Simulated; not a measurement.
# CO (carbon monoxide): a chain of runs

Aim: a series of 76 runs (HF/STO-3G, UHF/STO-3G, HF/3-21G, UHF/3-21G, HF/6-31G*, UHF/6-31G*, B3LYP/6-31G*, UB3LYP/6-31G*, and more) of CO. 

The calculation is run with an electronic-structure code.

**The experiment to reproduce.**

NIST CCCBDB quotes, for the gas: vertical ionisation energy 14.01 eV; adiabatic ionisation energy 14.01 eV.

The runs below are set against these values where they give the same quantity.

## (1) The system as given

The species is CO (2 atoms), meant as a singlet with charge 0. SMILES: `[C-]#[O+]`. The coordinates come from a PBE0-D4/def2-TZVP relaxation. The run starts from this shape.

Bond lengths: C1–O2 1.123 Å.

## (2) A structure relaxation at HF/STO-3G (run 1)

in.yaml

```yaml
crystal:
  periodic: [false, false, false]
  atoms:
    - {symbol: C, position_ang: [0.479900, -0.155100, 0.247200]}
    - {symbol: O, position_ang: [-0.479900, 0.155100, -0.247200]}
basis:
  gaussian: {orbitals: STO-3G}
hamiltonian: {xc: hf}
relax: {f_tol: 0.002}
output: {orbitals: {seedname: orbitals}}
```

Command:

```sh
$ dft run in.yaml --threads 1 --pin off --max-ram 3480MiB --events-out events.jsonl --progress --plain --runs-dir runs
```

The program printed:

```text
Warning: RAYON_NUM_THREADS=1 ignored (pool sized by the plan → 1); use --threads N
The last accepted step is kept in runs//last_step.txt (removed where the run ends without a failure and the disk answers)
[... 43 lines left out ...]
Total energy: -3026.59866162 eV, -111.2254493123 hartree
[... 2 lines left out ...]
Dipole moment:    -0.022124     0.007150    -0.011396 e Å
```

Run time: 0.38 s. Hardware: 1 thread of Arm Neoverse V2, shared host.

Steps, from the record of the run:

```
step  energy from the first frame kept (eV)  largest force (eV/Å)
   1                                 0.0000                3.6325
   2                                -0.0355                1.0571
   3                                -0.0393                0.0393
   4                                -0.0390                0.2842
   5                                -0.0393                0.0001
```

After the run. Bond lengths: C1–O2 1.145 Å.

## (3) The harmonic vibrations at HF/STO-3G (run 2)

run.yaml

```yaml
crystal:
  periodic: [false, false, false]
  atoms:
    - {symbol: C, position_ang: [0.489363, -0.158158, 0.252075]}
    - {symbol: O, position_ang: [-0.489363, 0.158158, -0.252075]}
basis:
  gaussian: {orbitals: STO-3G}
hamiltonian: {xc: hf}
phonons: {temperatures: {t_min: 298.15, t_max: 298.15, t_step: 1}}
```

Command:

```sh
$ dft run run.yaml --threads 1 --pin off --max-ram 3480MiB --events-out events.jsonl --progress --plain --runs-dir runs
```

The program printed:

```text
Warning: RAYON_NUM_THREADS=1 ignored (pool sized by the plan → 1); use --threads N
[... 76 lines left out ...]
Total energy: -3026.59866162 eV, -111.2254493123 hartree
[... 2 lines left out ...]
Dipole moment:    -0.022124     0.007150    -0.011396 e Å
Vibrations: 2462.13 cm⁻¹, zero-point energy 0.152632 eV
```

Wall time 0.42 s (1 thread of Arm Neoverse V2, shared host).

Runs 3 to 60 aren't shown in full; the table further down has their settings and results.

## (4) A structure relaxation at PBE-D3(BJ)/def2-TZVP (run 61)

input.yaml

```yaml
crystal:
  periodic: [false, false, false]
  atoms:
    - symbol: C
      position_ang: [0.479900, -0.155100, 0.247200]
    - symbol: O
      position_ang: [-0.479900, 0.155100, -0.247200]
basis:
  gaussian: {orbitals: def2-TZVP}
hamiltonian: {xc: {name: PBE}, dispersion: d3bj}
output: {orbitals: {seedname: orbitals}}
relax: {f_tol: 0.002}
```

Command:

```sh
$ dft run input.yaml --threads 1 --pin off --max-ram 3480MiB --events-out events.jsonl --progress --plain --runs-dir runs
```

The program printed (excerpt; [...] marks lines left out):

```text
Warning: RAYON_NUM_THREADS=1 ignored (pool sized by the plan → 1); use --threads N
[... 1 set-up line as earlier in the session ...]
[... 6 lines left out ...]
331 factors; their error is unknown
[... 9 lines left out ...]
331 factors; their error is unknown
[... 6 lines left out ...]
331 factors; their error is unknown
[... 4 lines left out ...]
331 factors; their error is unknown
[... 4 lines left out ...]
Total energy: -3081.27396484 eV, -113.2347296455 hartree
[... 2 lines left out ...]
Dipole moment:    -0.037347     0.012070    -0.019238 e Å
```

Run time: 1.5 s. Hardware: 1 thread of Arm Neoverse V2, shared host.

Steps, from the record of the run:

```
step  energy from the first frame kept (eV)  largest force (eV/Å)
   1                                 0.0000                1.5755
   2                                -0.0102                0.0541
   3                                -0.0102                0.0017
```

After the run. Bond lengths: C1–O2 1.136 Å.

Runs 62 to 75 aren't shown in full; the table further down has their settings and results.

## (5) The doublet cation: a structure relaxation at UPBE0/aug-cc-pVTZ (run 76)

in.yaml

```yaml
crystal:
  periodic: [false, false, false]
  atoms:
    - {symbol: C, position_ang: [0.480332, -0.155240, 0.247423]}
    - {symbol: O, position_ang: [-0.480332, 0.155240, -0.247423]}
basis:
  gaussian: {orbitals: aug-cc-pVTZ}
hamiltonian: {xc: pbe0}
magnetization: {spin_polarized: true, initial_magnetization: 1}
relax: {}
total_charge: 1
```

Command:

```sh
$ dft run in.yaml --threads 1 --pin off --max-ram 3480MiB --events-out events.jsonl --progress --plain --runs-dir runs
```

The program printed (excerpt; [...] marks lines left out):

```text
Warning: RAYON_NUM_THREADS=1 ignored (pool sized by the plan → 1); use --threads N
[... 1 set-up line as earlier in the session ...]
[... 7 lines left out ...]
416 factors; their error is unknown
[... 10 lines left out ...]
416 factors; their error is unknown
[... 5 lines left out ...]
416 factors; their error is unknown
[... 4 lines left out ...]
416 factors; their error is unknown
[... 4 lines left out ...]
Total energy: -3067.08583019 eV, -112.7133253141 hartree
[... 2 lines left out ...]
Dipole moment:     0.487939    -0.157699     0.251342 e Å
```

Wall time 4.8 s (1 thread of Arm Neoverse V2, shared host); peak memory 0.12 GiB.

Steps, from the record of the run:

```
step  energy from the first frame kept (eV)  largest force (eV/Å)
   1                                 0.0000                2.2232
   2                                -0.0196                0.0851
   3                                -0.0196                0.0037
```

After the run. Bond lengths: C1–O2 1.107 Å.

## (6) Overview of the runs

```
run                                level         task  walk f tol  partner  energy (Eh)  wall time
  1                            HF/STO-3G     optimise       0.002     base  -111.225449     0.38 s
  2                            HF/STO-3G  frequencies           –     base  -111.225449     0.42 s
  3                           UHF/STO-3G       energy           –   cation  -110.824134     0.06 s
  4                           UHF/STO-3G     optimise           –   cation  -110.830020     0.42 s
  5                             HF/3-21G     optimise       0.002     base  -112.093297     0.28 s
  6                             HF/3-21G  frequencies           –     base  -112.093297     0.56 s
  7                            UHF/3-21G       energy           –   cation  -111.615666     0.49 s
  8                            UHF/3-21G     optimise           –   cation  -111.615755     0.34 s
  9      HF/6-31G* (Cartesian functions)     optimise       0.002     base  -112.737876      0.6 s
 10      HF/6-31G* (Cartesian functions)  frequencies           –     base  -112.737876      1.1 s
 11     UHF/6-31G* (Cartesian functions)       energy           –   cation  -112.259868     0.12 s
 12     UHF/6-31G* (Cartesian functions)     optimise           –   cation  -112.260515      0.6 s
 13   B3LYP/6-31G* (Cartesian functions)     optimise       0.002     base  -113.309453      1.4 s
 14   B3LYP/6-31G* (Cartesian functions)  frequencies           –     base  -113.309453      2.5 s
 15  UB3LYP/6-31G* (Cartesian functions)       energy           –   cation  -112.792939     0.38 s
 16  UB3LYP/6-31G* (Cartesian functions)     optimise           –   cation  -112.793564      1.7 s
 17                         PBE/def2-SVP     optimise       0.002     base  -113.099433     0.85 s
 18                         PBE/def2-SVP  frequencies           –     base  -113.099433        2 s
 19                        UPBE/def2-SVP       energy           –   cation  -112.593096     0.32 s
 20                        UPBE/def2-SVP     optimise           –   cation  -112.593614        1 s
 21     MP2/6-31G* (Cartesian functions)     optimise       0.002     base  -113.021213     0.58 s
 22     MP2/6-31G* (Cartesian functions)  frequencies           –     base  -113.021214      2.3 s
 23    UMP2/6-31G* (Cartesian functions)       energy           –   cation  -112.501298     0.18 s
 24    UMP2/6-31G* (Cartesian functions)     optimise           –   cation  -112.509438        1 s
 25                         CCSD/cc-pVDZ     optimise       0.002     base  -113.043969      2.8 s
 26                         CCSD/cc-pVDZ  frequencies           –     base  -113.043969      6.9 s
 27                        UCCSD/cc-pVDZ       energy           –   cation  -112.542905     0.64 s
 28                        UCCSD/cc-pVDZ     optimise           –   cation  -112.543433      5.7 s
 29                      SVWN5/def2-TZVP     optimise       0.002     base  -112.469148      1.1 s
 30                      SVWN5/def2-TZVP  frequencies           –     base  -112.469148      2.8 s
 31                     USVWN5/def2-TZVP       energy           –   cation  -111.951909     0.34 s
 32                     USVWN5/def2-TZVP     optimise           –   cation  -111.952289      1.5 s
 33                   B3LYP-D4/def2-TZVP     optimise       0.002     base  -113.363160      1.3 s
 34                   B3LYP-D4/def2-TZVP  frequencies           –     base  -113.363160      4.2 s
 35                  UB3LYP-D4/def2-TZVP       energy           –   cation  -112.842014      1.2 s
 36                  UB3LYP-D4/def2-TZVP     optimise           –   cation  -112.842617      2.9 s
 37                         BLYP/cc-pVTZ     optimise       0.002     base  -113.343749      1.8 s
 38                         BLYP/cc-pVTZ  frequencies           –     base  -113.343749      3.6 s
 39                        UBLYP/cc-pVTZ       energy           –   cation  -112.833987     0.58 s
 40                        UBLYP/cc-pVTZ     optimise           –   cation  -112.834363      2.5 s
 41                   wB97M-V/def2-TZVPD     optimise       0.002     base  -113.339051      7.5 s
 42                   wB97M-V/def2-TZVPD  frequencies           –     base  -113.339051       15 s
 43                 U-wB97M-V/def2-TZVPD       energy           –   cation  -112.816155      2.7 s
 44                 U-wB97M-V/def2-TZVPD     optimise           –   cation  -112.816895       12 s
 45                    CCSD(T)/def2-TZVP     optimise       0.002     base  -113.159057       26 s
 46                    CCSD(T)/def2-TZVP  frequencies           –     base  -113.159057       81 s
 47                   UCCSD(T)/def2-TZVP       energy           –   cation  -112.647079      3.9 s
 48                   UCCSD(T)/def2-TZVP     optimise           –   cation  -112.647715       81 s
 49                    wB97X-V/def2-TZVP     optimise       0.002     base  -113.325649      4.8 s
 50                    wB97X-V/def2-TZVP  frequencies           –     base  -113.325649       11 s
 51                  U-wB97X-V/def2-TZVP       energy           –   cation  -112.803521      1.8 s
 52                  U-wB97X-V/def2-TZVP     optimise           –   cation  -112.804193      8.1 s
 53                      CCSD(T)/cc-pVDZ     optimise       0.002     base  -113.054976      2.3 s
 54                      CCSD(T)/cc-pVDZ  frequencies           –     base  -113.054976      7.2 s
 55                     UCCSD(T)/cc-pVDZ       energy           –   cation  -112.553591     0.68 s
 56                     UCCSD(T)/cc-pVDZ     optimise           –   cation  -112.554246      6.3 s
 57                           HF/cc-pVTZ     optimise       0.002     base  -112.781811     0.82 s
 58                           HF/cc-pVTZ  frequencies           –     base  -112.781811      1.6 s
 59                          UHF/cc-pVTZ       energy           –   cation  -112.303315     0.22 s
 60                          UHF/cc-pVTZ     optimise           –   cation  -112.304016     0.94 s
 61                 PBE-D3(BJ)/def2-TZVP     optimise       0.002     base  -113.234730      1.5 s
 62                 PBE-D3(BJ)/def2-TZVP  frequencies           –     base  -113.234730      3.9 s
 63                UPBE-D3(BJ)/def2-TZVP       energy           –   cation  -112.725447     0.52 s
 64                UPBE-D3(BJ)/def2-TZVP     optimise           –   cation  -112.725887      2.5 s
 65                      CCSD(T)/cc-pVTZ     optimise       0.002     base  -113.155579       23 s
 66                      CCSD(T)/cc-pVTZ  frequencies           –     base  -113.155579       72 s
 67                     UCCSD(T)/cc-pVTZ       energy           –   cation  -112.643651      3.6 s
 68                     UCCSD(T)/cc-pVTZ     optimise           –   cation  -112.644284       73 s
 69                          MP2/cc-pVTZ     optimise       0.002     base  -113.135651      1.6 s
 70                          MP2/cc-pVTZ  frequencies           –     base  -113.135651      4.5 s
 71                         UMP2/cc-pVTZ       energy           –   cation  -112.607379     0.48 s
 72                         UMP2/cc-pVTZ     optimise           –   cation  -112.614745      3.3 s
 73                     PBE0/aug-cc-pVTZ     optimise       0.002     base  -113.227050      2.5 s
 74                     PBE0/aug-cc-pVTZ  frequencies           –     base  -113.227050      6.9 s
 75                    UPBE0/aug-cc-pVTZ       energy           –   cation  -112.712604        1 s
 76                    UPBE0/aug-cc-pVTZ     optimise           –   cation  -112.713325      4.8 s
```

## (7) Outcome

```
                                                                                   quantity          value
                                            doublet cation, run 76: total energy at the end  -112.71333 Eh
                                                        doublet cation, run 76: bond length        1.107 Å
                                                               doublet cation, run 76: ⟨S²⟩          0.772
                           vertical ionisation energy (to the doublet cation), PBE/def2-SVP      13.778 eV
                     vertical ionisation energy (to the doublet cation), B3LYP-D4/def2-TZVP      14.181 eV
                             vertical ionisation energy (to the doublet cation), HF/cc-pVTZ      13.021 eV
                   vertical ionisation energy (to the doublet cation), PBE-D3(BJ)/def2-TZVP      13.858 eV
                       vertical ionisation energy (to the doublet cation), PBE0/aug-cc-pVTZ      13.999 eV
         adiabatic ionisation energy (to the doublet cation, no zero-point term), HF/6-31G*      12.990 eV
adiabatic ionisation energy (to the doublet cation, no zero-point term), B3LYP-D4/def2-TZVP      14.165 eV
 adiabatic ionisation energy (to the doublet cation, no zero-point term), wB97X-V/def2-TZVP      14.190 eV
```

**Reading.** At PBE/def2-SVP: the vertical ionisation energy comes to 13.78 eV (1329 kJ/mol). The measured vertical value is 14.01 eV (NIST CCCBDB): this level is 0.23 eV (1.7 %) too low. At B3LYP-D4/def2-TZVP: the vertical ionisation energy comes to 14.18 eV (327 kcal/mol). The measured vertical value is 14.01 eV (NIST CCCBDB): this level is 0.17 eV (1.2 %) too high. At HF/cc-pVTZ: removing an electron at fixed nuclei costs 13.02 eV (1256 kJ/mol). The measured vertical value is 14.01 eV (NIST CCCBDB): this level is 0.99 eV (7 %) too low. Totals of different functionals can't be ranked against each other. In runs 1, 2, 3, 4 the basis is minimal, so the values are rough. Spin contamination of the reference: run 4 ⟨S²⟩ = 1.46, run 3 ⟨S²⟩ = 1.22, run 7 ⟨S²⟩ = 1.09, run 23 ⟨S²⟩ = 1.08, run 8 ⟨S²⟩ = 1.07, run 55 ⟨S²⟩ = 1.05 (the largest). Where it is this large, the reference is a mixture of spin states, and values that rest on it are in doubt. All runs together took 9 min, the longest 81 s.
